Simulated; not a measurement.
Antifluorite Mg2Ge was calculated with r²SCAN (PAW).

Settings: plane-wave cutoff 560 eV, 10×10×10 k mesh, Fermi–Dirac smearing 0.01 eV, scalar-relativistic PAW data made under PBE.

The cell is scaled about its equilibrium volume:

```
V (Å³/atom)  P (GPa)  direct gap at Γ (eV)  smallest gap on the k mesh (eV)
-----------  -------  --------------------  -------------------------------
20.216          3.91                 2.050                            0.387
20.647          2.48                 1.918                            0.406
21.077          1.18                 1.791                            0.423
21.507          0.00                 1.668                            0.439
21.937         -1.06                 1.549                            0.454
22.367         -2.01                 1.434                            0.468
22.797         -2.88                 1.322                            0.481
```

The fundamental gap (0.44 eV at the equilibrium volume, with added k points) lies elsewhere than Γ–Γ.

Measured, for comparison: band gap 0.74 eV (temperature not stated, no zero-point or thermal correction, indirect, Γ–X; as tabulated in Ryu et al. (2019), arXiv:1905.06140).

Spin–orbit coupling is not included.
